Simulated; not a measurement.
With plane-wave PAW PBE, AlCo in the CsCl type structure (Pm-3m) relaxes to a = 2.852 Å. Against the elements it lies at -0.59 eV/atom, with no fitted shifts.

Electronic character: metallic (no gap). The magnetic state found is non-magnetic (starting moments vanished).

An equation-of-state fit gives a bulk modulus of 179 GPa.

Measured, for comparison: a (Å) 2.861 [room temperature; as given in arXiv:1910.09660] against 2.852; B₀ (GPa) 162 [room temperature; as given in arXiv:1910.09660] against 179; ΔH_f (eV/atom) -0.54 [room temperature; 298 K; as given in Amanda Wang, Ryan Kingsbury, Matthew McDermott et al., Scientific Reports (2021), doi:10.1038/s41598-021-94550-5] against -0.59. The calculation is for a static lattice.

The cell was relaxed with PBE under the symmetry of its start. The workflow began spin-polarised and lost its moments. The references are the lowest solids computed at this level, not always the standard phases.

Potentials: the later of the program's two PAW sets.
